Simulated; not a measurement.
# CHBSi (singlet): one geometry, many settings

What do other methods and options give for CHBSi (singlet) at this geometry, and how long do they take?

Method: the settings change from run to run; program: unnamed code, Gaussian basis.

13 further runs of the same task are left out: 4 that didn't finish, 9 set aside as unsound or not needed. Runs told in other sessions of the task aren't counted.

### Step 1. What is computed

The geometry is a PBE0/def2-TZVP stationary point (not a proven minimum).

4 atoms, charge 0, spin multiplicity 1.

Atoms are counted from 1 here; the program's logs count them from 0.

Bond lengths: B1–C2 1.363 Å, B1–H4 1.175 Å, C2–Si3 1.675 Å. Angles: C2–B1–H4 180.0°, B1–C2–Si3 180.0°.

### Step 2. CCSD on RHF/def2-SVP

in.yaml reads:

```yaml
crystal:
  periodic: [false, false, false]
  atoms:
    - {symbol: B, position_ang: [0.000000, 0.000000, 0.806500]}
    - {symbol: C, position_ang: [0.000000, 0.000000, -0.556100]}
    - {symbol: Si, position_ang: [0.000000, 0.000000, -2.231400]}
    - {symbol: H, position_ang: [0.000000, 0.000000, 1.981000]}
basis:
  gaussian: {orbitals: def2-SVP}
magnetization: {spin_polarized: false}
correlation: {method: ccsd, electrons: outside_noble_gas}
output: {forces: true}
```

Started as:

```
$ dft run in.yaml --threads 1 --pin off --events-out ev --progress --plain --max-ram 2393MiB
```

The program printed:

```text
Functional definition: HF
  name "HF"
  cite "Fock, Z. Phys. 61, 126 (1930) doi:10.1007/BF01340294"
  parent pbe
  exchange = exact_x
  correlation = 0
507 factors; integrals over basis functions are off by at most 1.3e-3 eV
mean field evaluation 1: about -9569.9299 eV, gradient 3.5e1 eV
mean field evaluation 2: about -9569.9318 eV, gradient 3.5e1 eV
mean field evaluation 4: about -9573.4384 eV, gradient 3.1e0 eV
mean field evaluation 8: about -9573.4819 eV, gradient 1.9e-4 eV
mean field evaluation 16: about -9573.4805 eV, gradient 2.1e-1 eV
mean field -9573.48189628 eV, -351.8189705493 hartree, gradient 1.1e-6 eV, S^2 0.000000; 0 other end points of the search recorded, 0 dependent functions left out
7 core orbitals not correlated: weight in the atoms' cores, before any rotation towards them, 1.000 or more for the frozen orbitals, at most 0.000 for the correlated occupied ones
reference -9573.48189628 eV, -351.8189705493 hartree; 6, 6 occupied and 38, 38 virtual orbitals, 507 factors
second order -7.49088070 eV of doubles, -0.00000000 eV of singles
cycle   1  -7.67212528 eV  change   -1.8e-1 eV  update   1.1e-1
cycle   2  -8.00500677 eV  change   -3.3e-1 eV  update   3.4e-2
cycle   3  -8.08880289 eV  change   -8.4e-2 eV  update   1.7e-2
cycle   4  -8.08555287 eV  change    3.3e-3 eV  update   3.5e-3
cycle   5  -8.08545665 eV  change    9.6e-5 eV  update   1.3e-3
cycle   6  -8.08568311 eV  change   -2.3e-4 eV  update   3.9e-4
cycle   7  -8.08556465 eV  change    1.2e-4 eV  update   1.2e-4
cycle   8  -8.08559056 eV  change   -2.6e-5 eV  update   3.1e-5
cycle   9  -8.08558018 eV  change    1.0e-5 eV  update   1.1e-5
cycle  10  -8.08557465 eV  change    5.5e-6 eV  update   3.8e-6
cycle  11  -8.08557474 eV  change   -8.0e-8 eV  update   1.6e-6
the calculation of the forces begins
Total energy: -9581.56747102 eV, -352.1161099402 hartree
Atom 0 at     0.000000     0.000000     0.806500 Å, force    -0.000000     0.000000     0.466248 eV/Å
Atom 1 at     0.000000     0.000000    -0.556100 Å, force    -0.000000    -0.000000    -0.333005 eV/Å
Atom 2 at     0.000000     0.000000    -2.231400 Å, force    -0.000000     0.000000    -0.457436 eV/Å
Atom 3 at     0.000000     0.000000     1.981000 Å, force     0.000000    -0.000000     0.324194 eV/Å
Dipole moment:    -0.000000     0.000000     0.019361 e Å
```

It took 0.78 s on 1 thread of Intel Xeon 6975P-C, shared host.

From the report: correlation -8.0856 eV; T1 0.021; largest double amplitude 0.07.

### Step 3. CCSD(T) on UHF/def2-SVP

Edit in.yaml of step 2 so:

```diff
@@ -9,4 +9,4 @@
   gaussian: {orbitals: def2-SVP}
-magnetization: {spin_polarized: false}
-correlation: {method: ccsd, electrons: outside_noble_gas}
-output: {forces: true}
+magnetization: {spin_polarized: true, initial_magnetization: 0}
+correlation: {method: ccsd_t, electrons: outside_noble_gas}
+scf: {lower_state_search: full}
```

Same command.

The program printed:

```text
Functional definition: HF
  name "HF"
  cite "Fock, Z. Phys. 61, 126 (1930) doi:10.1007/BF01340294"
  parent pbe
  exchange = exact_x
  correlation = 0
507 factors; integrals over basis functions are off by at most 1.3e-3 eV
mean field evaluation 1: about -9569.9130 eV, gradient 2.5e1 eV
mean field evaluation 2: about -9569.9384 eV, gradient 2.5e1 eV
mean field evaluation 4: about -9573.4353 eV, gradient 2.2e0 eV
mean field evaluation 8: about -9573.4817 eV, gradient 1.5e-1 eV
mean field evaluation 16: about -9573.4567 eV, gradient 6.4e-1 eV
mean field evaluation 32: about -9573.4727 eV, gradient 2.5e-1 eV
mean field evaluation 64: about -9573.4798 eV, gradient 1.5e-1 eV
mean field evaluation 96: about -9570.1593 eV, gradient 7.0e-1 eV
mean field evaluation 128: about -9569.8372 eV, gradient 2.4e-1 eV
mean field evaluation 160: about -9571.4939 eV, gradient 4.7e-2 eV
mean field evaluation 192: about -9569.4330 eV, gradient 1.3e1 eV
mean field evaluation 224: about -9572.5058 eV, gradient 1.2e1 eV
mean field evaluation 256: about -9573.4738 eV, gradient 2.0e-1 eV
mean field evaluation 288: about -9571.4940 eV, gradient 1.4e-3 eV
mean field evaluation 320: about -9570.1697 eV, gradient 8.2e-3 eV
mean field evaluation 352: about -9571.4612 eV, gradient 5.9e-1 eV
mean field evaluation 384: about -9569.9386 eV, gradient 5.6e0 eV
mean field evaluation 416: about -9569.8508 eV, gradient 8.6e-2 eV
mean field evaluation 448: about -9569.8514 eV, gradient 3.1e-3 eV
mean field evaluation 480: about -9568.2850 eV, gradient 9.3e0 eV
mean field -9573.48189628 eV, -351.8189705493 hartree, gradient 9.4e-6 eV, S^2 0.000000; 10 other end points of the search recorded, 0 dependent functions left out
determinant -9573.48189628 eV, -351.8189705493 hartree, with singles and doubles -9581.56752097 eV, -352.1161117758 hartree
determinant -9571.49396523 eV, -351.7459154306 hartree, with singles and doubles -9578.59944136 eV, -352.0070368620 hartree
determinant -9570.16971518 eV, -351.6972501389 hartree, with singles and doubles -9578.18236265 eV, -351.9917095023 hartree
7 core orbitals not correlated: weight in the atoms' cores, before any rotation towards them, 1.000 or more for the frozen orbitals, at most 0.000 for the correlated occupied ones
reference -9573.48189628 eV, -351.8189705493 hartree; 6, 6 occupied and 38, 38 virtual orbitals, 507 factors
second order -7.49088068 eV of doubles, -0.00000000 eV of singles
cycle   1  -8.08556889 eV  change    5.6e-5 eV  update   3.9e-4
cycle   2  -8.08555754 eV  change    1.1e-5 eV  update   1.8e-4
cycle   3  -8.08551019 eV  change    4.7e-5 eV  update   1.0e-4
cycle   4  -8.08554267 eV  change   -3.2e-5 eV  update   1.9e-5
cycle   5  -8.08557573 eV  change   -3.3e-5 eV  update   6.4e-6
cycle   6  -8.08557529 eV  change    4.4e-7 eV  update   2.1e-6
perturbative correction -0.50666892 eV, -0.0186197393 hartree
Total energy: -9582.07414049 eV, -352.1347296999 hartree
```

Run time: 3.6 s. Hardware: 1 thread of Intel Xeon 6975P-C, shared host.

From the report: ⟨S²⟩ of the determinant 0.000 (pure singlet: 0.00); correlation -8.5922 eV; T1 0.021; largest double amplitude 0.07.

### Step 4. HF/cc-pVDZ

in.yaml reads:

```yaml
crystal:
  periodic: [false, false, false]
  atoms:
    - {symbol: B, position_ang: [0.000000, 0.000000, 0.806500]}
    - {symbol: C, position_ang: [0.000000, 0.000000, -0.556100]}
    - {symbol: Si, position_ang: [0.000000, 0.000000, -2.231400]}
    - {symbol: H, position_ang: [0.000000, 0.000000, 1.981000]}
basis:
  gaussian: {orbitals: cc-pVDZ, fitting: {mean_field: def2-universal-jkfit}}
magnetization: {spin_polarized: false}
hamiltonian: {xc: hf}
output: {forces: true, orbitals: {seedname: orbitals}}
```

Launched as before.

The program printed:

```text
Functional definition: HF
  name "HF"
  cite "Fock, Z. Phys. 61, 126 (1930) doi:10.1007/BF01340294"
  parent pbe
  exchange = exact_x
  correlation = 0
296 factors; integrals over basis functions are off by at most 2.1e-1 eV
mean field evaluation 1: about -9573.9331 eV, gradient 3.5e1 eV
mean field evaluation 2: about -9575.6744 eV, gradient 2.4e1 eV
mean field evaluation 4: about -9577.4380 eV, gradient 9.2e-1 eV
mean field evaluation 8: about -9577.4419 eV, gradient 2.6e-5 eV
mean field -9577.44186321 eV, -351.9644966498 hartree, gradient 2.6e-5 eV, S^2 0.000000; 0 other end points of the search recorded, 0 dependent functions left out
the calculation of the forces begins
reference -9577.44186321 eV, -351.9644966498 hartree; 13, 13 occupied and 38, 38 virtual orbitals, 296 factors
Total energy: -9577.44186321 eV, -351.9644966498 hartree
Atom 0 at     0.000000     0.000000     0.806500 Å, force     0.000000    -0.000000     0.143297 eV/Å
Atom 1 at     0.000000     0.000000    -0.556100 Å, force    -0.000000     0.000000    -0.369860 eV/Å
Atom 2 at     0.000000     0.000000    -2.231400 Å, force    -0.000000    -0.000000     0.208781 eV/Å
Atom 3 at     0.000000     0.000000     1.981000 Å, force    -0.000000     0.000000     0.017782 eV/Å
Dipole moment:     0.000000    -0.000000     0.064871 e Å
```

It took 0.15 s on 1 thread of Intel Xeon 6975P-C, shared host.

### Step 5. CCSD(T) on RHF/cc-pVDZ

Edit in.yaml of step 4 so:

```diff
@@ -8,5 +8,5 @@
 basis:
-  gaussian: {orbitals: cc-pVDZ, fitting: {mean_field: def2-universal-jkfit}}
+  gaussian: {orbitals: cc-pVDZ}
 magnetization: {spin_polarized: false}
-hamiltonian: {xc: hf}
-output: {forces: true, orbitals: {seedname: orbitals}}
+correlation: {method: ccsd_t, electrons: all, diis_vectors: 4}
+output: {forces: true}
```

The command is unchanged.

The program printed:

```text
Functional definition: HF
  name "HF"
  cite "Fock, Z. Phys. 61, 126 (1930) doi:10.1007/BF01340294"
  parent pbe
  exchange = exact_x
  correlation = 0
495 factors; integrals over basis functions are off by at most 1.2e-3 eV
mean field evaluation 1: about -9573.9296 eV, gradient 3.5e1 eV
mean field evaluation 2: about -9573.9341 eV, gradient 3.5e1 eV
mean field evaluation 4: about -9577.3973 eV, gradient 3.1e0 eV
mean field evaluation 8: about -9577.4423 eV, gradient 2.2e-4 eV
mean field evaluation 16: about -9577.4377 eV, gradient 2.2e-1 eV
mean field -9577.44232517 eV, -351.9645136265 hartree, gradient 1.2e-6 eV, S^2 0.000000; 0 other end points of the search recorded, 0 dependent functions left out
reference -9577.44232517 eV, -351.9645136265 hartree; 13, 13 occupied and 38, 38 virtual orbitals, 495 factors
second order -7.87991062 eV of doubles, -0.00000000 eV of singles
cycle   1  -8.04304064 eV  change   -1.6e-1 eV  update   1.0e-1
cycle   2  -8.36418382 eV  change   -3.2e-1 eV  update   3.4e-2
cycle   3  -8.45233936 eV  change   -8.8e-2 eV  update   1.6e-2
cycle   4  -8.44889017 eV  change    3.4e-3 eV  update   3.6e-3
cycle   5  -8.44834360 eV  change    5.5e-4 eV  update   1.3e-3
cycle   6  -8.44887487 eV  change   -5.3e-4 eV  update   4.1e-4
cycle   7  -8.44846488 eV  change    4.1e-4 eV  update   1.2e-4
cycle   8  -8.44857821 eV  change   -1.1e-4 eV  update   4.7e-5
cycle   9  -8.44856056 eV  change    1.8e-5 eV  update   1.5e-5
cycle  10  -8.44857324 eV  change   -1.3e-5 eV  update   5.2e-6
cycle  11  -8.44857768 eV  change   -4.4e-6 eV  update   2.8e-6
cycle  12  -8.44857670 eV  change    9.8e-7 eV  update   8.2e-7
perturbative correction -0.51371444 eV, -0.0188786574 hartree
the calculation of the forces begins
Total energy: -9586.40461631 eV, -352.2938717509 hartree
Atom 0 at     0.000000     0.000000     0.806500 Å, force    -0.000000     0.000000     1.059213 eV/Å
Atom 1 at     0.000000     0.000000    -0.556100 Å, force     0.000000     0.000000    -0.180965 eV/Å
Atom 2 at     0.000000     0.000000    -2.231400 Å, force     0.000000    -0.000000    -1.250364 eV/Å
Atom 3 at     0.000000     0.000000     1.981000 Å, force    -0.000000    -0.000000     0.372116 eV/Å
Dipole moment:     0.000000     0.000000     0.043061 e Å
```

Run time: 3.5 s. Hardware: 1 thread of Intel Xeon 6975P-C, shared host.

From the report: correlation -8.9623 eV; T1 0.013; largest double amplitude 0.07.

### Step 6. BCCD(T) on RHF/cc-pVDZ

Edit in.yaml of step 5 so:

```diff
@@ -10,3 +10,3 @@
 magnetization: {spin_polarized: false}
-correlation: {method: ccsd_t, electrons: all, diis_vectors: 4}
-output: {forces: true}
+correlation: {method: bccd_t, electrons: outside_noble_gas}
+scf: {lower_state_search: off}
```

Same command.

The program printed:

```text
Functional definition: HF
  name "HF"
  cite "Fock, Z. Phys. 61, 126 (1930) doi:10.1007/BF01340294"
  parent pbe
  exchange = exact_x
  correlation = 0
these checks for a lower state are left out or cut short: stability, starts, cluster_reference, orbital_swaps, neighbouring_geometries, increment
495 factors; integrals over basis functions are off by at most 1.2e-3 eV
mean field evaluation 1: about -9573.9296 eV, gradient 3.5e1 eV
mean field evaluation 2: about -9573.9341 eV, gradient 3.5e1 eV
mean field evaluation 4: about -9577.3973 eV, gradient 3.1e0 eV
mean field evaluation 8: about -9577.4423 eV, gradient 2.2e-4 eV
mean field -9577.44232517 eV, -351.9645136265 hartree, gradient 1.2e-6 eV, S^2 0.000000; 0 other end points of the search recorded, 0 dependent functions left out
7 core orbitals not correlated: weight in the atoms' cores, before any rotation towards them, 1.000 or more for the frozen orbitals, at most 0.000 for the correlated occupied ones
reference -9577.44232517 eV, -351.9645136265 hartree; 6, 6 occupied and 38, 38 virtual orbitals, 495 factors
second order -7.58276528 eV of doubles, -0.00000000 eV of singles
cycle   1  -7.78046964 eV  change   -2.0e-1 eV  update   1.0e-1
cycle   2  -8.07295572 eV  change   -2.9e-1 eV  update   3.5e-2
cycle   3  -8.15344140 eV  change   -8.0e-2 eV  update   1.8e-2
cycle   4  -8.15074636 eV  change    2.7e-3 eV  update   5.2e-3
cycle   5  -8.14890547 eV  change    1.8e-3 eV  update   1.6e-3
cycle   6  -8.14906885 eV  change   -1.6e-4 eV  update   6.2e-4
cycle   7  -8.14906134 eV  change    7.5e-6 eV  update   1.9e-4
cycle   8  -8.14902172 eV  change    4.0e-5 eV  update   5.2e-5
cycle   9  -8.14901162 eV  change    1.0e-5 eV  update   2.0e-5
cycle  10  -8.14900424 eV  change    7.4e-6 eV  update   6.0e-6
perturbative correction -0.53443452 eV, -0.0196401065 hartree
Total energy: -9586.12576393 eV, -352.2836241152 hartree
Checks for a lower state left out: stability, starts, cluster_reference, orbital_swaps, neighbouring_geometries, increment
```

Run time: 0.51 s. Hardware: 1 thread of Intel Xeon 6975P-C, shared host.

From the report: correlation -8.6834 eV; largest double amplitude 0.07.

### Step 7. CCSDT on UHF/6-31G

Edit in.yaml of step 6 so:

```diff
@@ -8,5 +8,7 @@
 basis:
-  gaussian: {orbitals: cc-pVDZ}
-magnetization: {spin_polarized: false}
-correlation: {method: bccd_t, electrons: outside_noble_gas}
-scf: {lower_state_search: off}
+  gaussian: {orbitals: 6-31G}
+magnetization: {spin_polarized: true, initial_magnetization: 0}
+correlation: {method: ccsdt, electrons: valence, diis_vectors: 2}
+accuracy: high
+scf: {omitted_lower_state_checks: [cluster_reference]}
+output: {forces: true}
```

The command is unchanged.

The program printed:

```text
Functional definition: HF
  name "HF"
  cite "Fock, Z. Phys. 61, 126 (1930) doi:10.1007/BF01340294"
  parent pbe
  exchange = exact_x
  correlation = 0
these checks for a lower state are left out or cut short: cluster_reference
729 factors; integrals over basis functions are off by at most 3.9e-9 eV
mean field evaluation 1: about -9572.7956 eV, gradient 2.3e1 eV
mean field evaluation 2: about -9572.8001 eV, gradient 2.3e1 eV
mean field evaluation 4: about -9575.7364 eV, gradient 2.1e0 eV
mean field evaluation 8: about -9575.7758 eV, gradient 3.1e-2 eV
mean field evaluation 16: about -9575.5430 eV, gradient 1.4e0 eV
mean field evaluation 32: about -9575.7740 eV, gradient 2.1e-1 eV
mean field -9575.77584810 eV, -351.9032717235 hartree, gradient 2.9e-8 eV, S^2 0.000000; 7 other end points of the search recorded, 0 dependent functions left out
7 core orbitals not correlated: weight in the atoms' cores, before any rotation towards them, 1.000 or more for the frozen orbitals, at most 0.000 for the correlated occupied ones
reference -9575.77584810 eV, -351.9032717235 hartree; 6, 6 occupied and 20, 20 virtual orbitals, 729 factors
second order -5.05856962 eV of doubles, -0.00000000 eV of singles
cycle   1  -5.07792173 eV  change   -1.9e-2 eV  update   1.3e-1
cycle   2  -5.48667267 eV  change   -4.1e-1 eV  update   7.8e-2
cycle   3  -5.83158889 eV  change   -3.4e-1 eV  update   3.0e-2
cycle   4  -5.80398514 eV  change    2.8e-2 eV  update   9.2e-3
cycle   5  -5.84127282 eV  change   -3.7e-2 eV  update   5.4e-3
cycle   6  -5.83446457 eV  change    6.8e-3 eV  update   1.7e-3
cycle   7  -5.83555382 eV  change   -1.1e-3 eV  update   8.7e-4
cycle   8  -5.83467046 eV  change    8.8e-4 eV  update   4.9e-4
cycle   9  -5.83427269 eV  change    4.0e-4 eV  update   1.9e-4
cycle  10  -5.83440059 eV  change   -1.3e-4 eV  update   1.4e-4
cycle  11  -5.83425039 eV  change    1.5e-4 eV  update   6.5e-5
cycle  12  -5.83431058 eV  change   -6.0e-5 eV  update   3.8e-5
cycle  13  -5.83431424 eV  change   -3.7e-6 eV  update   2.2e-5
cycle  14  -5.83430033 eV  change    1.4e-5 eV  update   9.1e-6
cycle  15  -5.83430751 eV  change   -7.2e-6 eV  update   5.2e-6
cycle  16  -5.83430190 eV  change    5.6e-6 eV  update   2.3e-6
cycle  17  -5.83430410 eV  change   -2.2e-6 eV  update   1.4e-6
cycle  18  -5.83430391 eV  change    1.9e-7 eV  update   7.6e-7
cycle  19  -5.83430304 eV  change    8.7e-7 eV  update   3.5e-7
cycle  20  -5.83430339 eV  change   -3.5e-7 eV  update   1.9e-7
cycle  21  -5.83430328 eV  change    1.1e-7 eV  update   9.8e-8
cycle  22  -5.83430332 eV  change   -4.0e-8 eV  update   6.8e-8
cycle  23  -5.83430330 eV  change    2.8e-8 eV  update   3.9e-8
cycle  24  -5.83430331 eV  change   -1.7e-8 eV  update   2.9e-8
cycle  25  -5.83430331 eV  change    7.6e-9 eV  update   1.2e-8
cycle  26  -5.83430331 eV  change   -1.2e-9 eV  update   8.6e-9
cycle  27  -5.83430331 eV  change   3.1e-10 eV  update   3.1e-9
cycle  28  -5.83430331 eV  change    1.2e-9 eV  update   1.2e-9
the calculation of the forces begins
Total energy: -9581.61015140 eV, -352.1176784153 hartree
Atom 0 at     0.000000     0.000000     0.806500 Å, force     0.000000     0.000000     1.158847 eV/Å
Atom 1 at     0.000000     0.000000    -0.556100 Å, force    -0.000000    -0.000000     0.790929 eV/Å
Atom 2 at     0.000000     0.000000    -2.231400 Å, force     0.000000     0.000000    -2.228250 eV/Å
Atom 3 at     0.000000     0.000000     1.981000 Å, force    -0.000000    -0.000000     0.278474 eV/Å
Dipole moment:    -0.000000    -0.000000     0.162045 e Å
Checks for a lower state left out: cluster_reference
```

Run time: 21 s. Hardware: 1 thread of Intel Xeon 6975P-C, shared host; peak memory 0.5 GiB.

From the report: ⟨S²⟩ of the determinant 0.000 (pure singlet: 0.00); correlation -5.8343 eV; T1 0.021; largest double amplitude 0.10.

### Step 8. All runs side by side

| level | correlated | functions | energy (eV) | time |
| --- | --- | --- | --- | --- |
| CCSD on RHF/def2-SVP | outside noble gas | 51 | -9581.5675 | 0.78 s |
| CCSD(T) on UHF/def2-SVP | outside noble gas | 51 | -9582.0741 | 3.6 s |
| HF/cc-pVDZ |  | 51 | -9577.4419 | 0.15 s |
| CCSD(T) on RHF/cc-pVDZ | all | 51 | -9586.4046 | 3.5 s |
| BCCD(T) on RHF/cc-pVDZ | outside noble gas | 51 | -9586.1258 | 0.51 s |
| CCSDT on UHF/6-31G | valence | 33 | -9581.6102 | 21 s |

### Step 9. What came out

| quantity | value |
| --- | --- |
| runs | 6 |
| quickest | HF/cc-pVDZ, 0.15 s |
| slowest | CCSDT on UHF/6-31G, 21 s |

Total energies in different bases, with other cores or another treatment of relativity can't be set against each other. CCSDT on UHF/6-31G took 140 times as long as HF/cc-pVDZ; the jobs differ in more than the method.
